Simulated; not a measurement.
Problem. AlN (zinc blende, F-43m) is relaxed with r²SCAN in a plane-wave PAW code. What lattice parameters of the conventional cell result?

Solution. a = 4.370 Å.

Problem. Is it a metal or does it have a gap at this level?

Solution. A gap of 3.93 eV, indirect.

Measured, for comparison: gap (eV) 5.34 [temperature not stated; as given in Daiki Deguchi, Kazunori Sato, Hiori Kino et al., Japanese Journal of Applied Physics (2016), arXiv:1512.06930] against 3.93. The calculation is for a static lattice.

Symmetry was held in the r²SCAN relaxation; phonons on a q-mesh show no instability.

Potentials: the earlier of the program's two PAW sets. The files were generated under PBE; for other functionals the program regenerates the frozen cores, and for LDA and PBEsol the local potential too.
